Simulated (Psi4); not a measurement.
# C4H6 (1-butyne) at PBE0/cc-pVDZ

What is the vertical ionisation energy of C4H6 (1-butyne) at PBE0/cc-pVDZ? 

Program for the calculation: Psi4 1.11.

**Experimental background.**

From NIST CCCBDB, for the gas: dipole moment 0.78 D.

How close the calculation comes is told below.

**1. Starting point**

C4H6 has 10 atoms, charge 0, and is taken as a singlet. As SMILES, `C#CCC`. Geometry: relaxed at PBE0-D4/def2-TZVP.

Bond lengths: C1–C2 1.201 Å, C2–C3 1.453 Å, C3–C4 1.526 Å, C1–H5 1.064 Å, C3–H6 1.095 Å, C3–H7 1.095 Å, C4–H8 1.092 Å, C4–H9 1.091 Å, C4–H10 1.091 Å. Some angles: C1–C2–C3 178.8°, C2–C3–C4 112.8°, C2–C1–H5 179.7°, C2–C3–H6 108.8°, C2–C3–H7 108.8°, C4–C3–H6 110.0°, C4–C3–H7 110.0°, C3–C4–H8 110.4°, C3–C4–H9 110.8°, C3–C4–H10 110.8°.

**2. Energy and gradient at PBE0/cc-pVDZ**

c4h6.xyz reads:

```xyz
10
C4H6
C     -0.710750     1.680210    -1.381330
C     -0.058400     0.889370    -0.756470
C      0.705410    -0.079680     0.011620
C     -0.176980    -0.989860     0.861700
H     -1.283760     2.383410    -1.937480
H      1.308110    -0.680710    -0.677310
H      1.415170     0.455960     0.650710
H      0.435830    -1.700320     1.420050
H     -0.763300    -0.406590     1.573470
H     -0.871330    -1.551790     0.235040
```

run_ase.py reads:

```python
import numpy as np
from ase.calculators.psi4 import Psi4
from ase.io import read

atoms = read('c4h6.xyz')
calc = Psi4(atoms=atoms, method='pbe0', basis='cc-pVDZ', memory='2200MB', num_threads=1, charge=0, multiplicity=1, label='calc')
calc.psi4.set_options({'puream': True, 'e_convergence': 1e-09, 'd_convergence': 1e-08, 'scf_type': 'pk', 'dft_radial_points': 99, 'dft_spherical_points': 590})
atoms.calc = calc

forces = atoms.get_forces()
print(f'energy: {atoms.get_potential_energy():.6f} eV')
print('forces / eV A^-1')
print(np.round(forces, 5))
```

Run with:

```bash
python run_ase.py
```

calc.dat:

```text
[...]
  Running in c1 symmetry.
[...]
  Nuclear repulsion =  103.209979251937085
[...]
  Multiplicity = 1
[...]
  Nalpha       = 15
  Nbeta        = 15
[...]
    Number of basis functions: 86
[...]
   @RKS iter   1:  -155.49073248773951   -4.04496e-01   8.07269e-03 ADIIS/DIIS
[...]
   @RKS iter  11:  -155.77464664464509   -9.60654e-12   6.27049e-09 DIIS
[...]
    Orbital Energies [Eh]
    ---------------------
    Doubly Occupied:
       1A    -10.256757     2A    -10.231507     3A    -10.230657
       4A    -10.220233     5A     -0.826372     6A     -0.747468
       7A     -0.661505     8A     -0.538337     9A     -0.481615
      10A     -0.473731    11A     -0.415161    12A     -0.383166
      13A     -0.374911    14A     -0.277470    15A     -0.275800
[...]
  @RKS Final Energy:  -155.77464664464509
   => Energetics <=
    Nuclear Repulsion Energy =            103.2099792519370851
    One-Electron Energy =                -412.3163963597934298
    Two-Electron Energy =                 171.3268844914207989
    DFT Exchange-Correlation Energy =     -17.9951140282095281
    Empirical Dispersion Energy =           0.0000000000000000
    VV10 Nonlocal Energy =                  0.0000000000000000
    Total Energy =                       -155.7746466446450881
[...]
 Multipole Moments:
 ------------------------------------------------------------------------------------
     Multipole            Electronic (a.u.)      Nuclear  (a.u.)        Total (a.u.)
 ------------------------------------------------------------------------------------
 L = 1.  Multiply by 2.5417464519 to convert [e a0] to [Debye]
 Dipole X            :         -0.3707706            0.5010480            0.1302774
 Dipole Y            :          2.9062773           -3.1222669           -0.2159897
 Dipole Z            :         -2.4576798            2.6319592            0.1742794
 Magnitude           :                                                    0.3065894
[...]
  -Total Gradient:
     Atom            X                  Y                   Z
    ------   -----------------  -----------------  -----------------
       1        0.009890250319    -0.012096506155     0.009559596109
       2       -0.011378220257     0.013569628055    -0.010705546745
       3        0.003899219564     0.001243044159    -0.001368141521
       4       -0.003127857312    -0.002526121704     0.002420070866
       5        0.003531841980    -0.004360330929     0.003447977252
       6       -0.003190454843     0.002876819412     0.003314878875
       7       -0.003694576528    -0.002563392080    -0.003031815950
       8       -0.003026875354     0.003728954650    -0.002954257157
       9        0.003257737182    -0.002998573811    -0.003921967104
      10        0.003839411248     0.003126970258     0.003238745795
[...]
```

Standard output:

```text
energy: -4238.844043 eV
forces / eV A^-1
[[-0.50858  0.62203 -0.49157]
 [ 0.58509 -0.69778  0.5505 ]
 [-0.20051 -0.06392  0.07035]
 [ 0.16084  0.1299  -0.12445]
 [-0.18161  0.22422 -0.1773 ]
 [ 0.16406 -0.14793 -0.17046]
 [ 0.18998  0.13181  0.1559 ]
 [ 0.15565 -0.19175  0.15191]
 [-0.16752  0.15419  0.20168]
 [-0.19743 -0.1608  -0.16654]]
```

It took 23 s on 1 thread of Intel Xeon 6975P-C (Granite Rapids), shared host; peak memory 1 GiB.

**3. The doublet cation: a single-point energy at UPBE0/cc-pVDZ**

job.py reads:

```python
import psi4

psi4.set_memory(2200000000)
psi4.set_num_threads(1)
psi4.set_output_file('c4h6.out', False)

geom = psi4.geometry("""
1 2
C     -0.710750     1.680210    -1.381330
C     -0.058400     0.889370    -0.756470
C      0.705410    -0.079680     0.011620
C     -0.176980    -0.989860     0.861700
H     -1.283760     2.383410    -1.937480
H      1.308110    -0.680710    -0.677310
H      1.415170     0.455960     0.650710
H      0.435830    -1.700320     1.420050
H     -0.763300    -0.406590     1.573470
H     -0.871330    -1.551790     0.235040
units angstrom
symmetry c1
no_reorient
no_com
""")

psi4.set_options({
    'basis': 'cc-pVDZ',
    'reference': 'uks',
    'puream': True,
    'e_convergence': 1e-09,
    'd_convergence': 1e-08,
    'scf_type': 'pk',
    'dft_radial_points': 99,
    'dft_spherical_points': 590,
    'maxiter': 100,
})

result, w = psi4.energy("PBE0", molecule=geom, return_wfn=True)
print(f'PBE0 energy: {result:.10f} Eh')
```

Run with:

```bash
python job.py
```

c4h6.out:

```text
[...]
  Running in c1 symmetry.
[...]
  Nuclear repulsion =  103.209979251937085
[...]
  Multiplicity = 2
[...]
  Nalpha       = 15
  Nbeta        = 14
[...]
    Number of basis functions: 86
[...]
   @UKS iter   1:  -155.24551517346666   -1.59279e-01   6.33246e-03 ADIIS/DIIS
[...]
   @UKS iter  21:  -155.40722264505851   -2.46075e-10   3.78034e-09 DIIS
[...]
   @S^2 Observed:                7.527916253E-01
[...]
    Orbital Energies [Eh]
    ---------------------
    Alpha Occupied:
       1A    -10.564144     2A    -10.556995     3A    -10.496793
       4A    -10.420190     5A     -1.119177     6A     -1.028125
       7A     -0.882019     8A     -0.818183     9A     -0.736257
      10A     -0.714032    11A     -0.643055    12A     -0.616232
      13A     -0.578781    14A     -0.565869    15A     -0.565587
    Alpha Virtual:
      16A     -0.237673    17A     -0.213580    18A     -0.111339
      19A     -0.092368    20A     -0.056161    21A     -0.046079
      22A     -0.009465    23A      0.001779    24A      0.001844
      25A      0.039691    26A      0.099606    27A      0.182333
[...]
  @UKS Final Energy:  -155.40722264505851
   => Energetics <=
    Nuclear Repulsion Energy =            103.2099792519370851
    One-Electron Energy =                -404.6655274119963224
    Two-Electron Energy =                 163.7972310649345502
    DFT Exchange-Correlation Energy =     -17.7489055499337844
    Empirical Dispersion Energy =           0.0000000000000000
    VV10 Nonlocal Energy =                  0.0000000000000000
    Total Energy =                       -155.4072226450585106
[...]
 Multipole Moments:
 ------------------------------------------------------------------------------------
     Multipole            Electronic (a.u.)      Nuclear  (a.u.)        Total (a.u.)
 ------------------------------------------------------------------------------------
 L = 1.  Multiply by 2.5417464519 to convert [e a0] to [Debye]
 Dipole X            :          2.1190138           -2.2744744           -0.1554605
 Dipole Y            :        -12.8721640           14.1733239            1.3011599
 Dipole Z            :         10.8459429          -11.9476045           -1.1016616
 Magnitude           :                                                    1.7119706
[...]
```

Standard output:

```text
PBE0 energy: -155.4072226451 Eh
```

Wall time 38 s (1 thread of Intel Xeon 6975P-C (Granite Rapids), shared host); peak memory 0.99 GiB.

**4. What came out**

Level: PBE0/cc-pVDZ.

```
                                          quantity          value
                        singlet C4H6: total energy  -155.77465 Eh
                       singlet C4H6: dipole moment         0.78 D
                         singlet C4H6: HOMO energy       -7.50 eV
                         singlet C4H6: LUMO energy        1.44 eV
                       singlet C4H6: HOMO–LUMO gap        8.95 eV
            singlet C4H6: largest force on an atom     1.064 eV/Å
                      doublet cation: total energy  -155.40722 Eh
doublet cation: HOMO energy (highest over α and β)      -15.15 eV
 doublet cation: LUMO energy (lowest over α and β)      -12.41 eV
                              doublet cation: ⟨S²⟩          0.753
vertical ionisation energy (to the doublet cation)       9.998 eV
```

Removing an electron at fixed nuclei costs 10.00 eV (965 kJ/mol). The largest force (singlet C4H6) is 1.06 eV/Å: the shape isn't a stationary point for this species at this level. The negative HOMO energy of the first species, 7.50 eV, lies 2.49 eV below that difference. At PBE0/cc-pVDZ: The measured dipole moment is 0.78 D (NIST CCCBDB); the computed value is within 0.01 D.
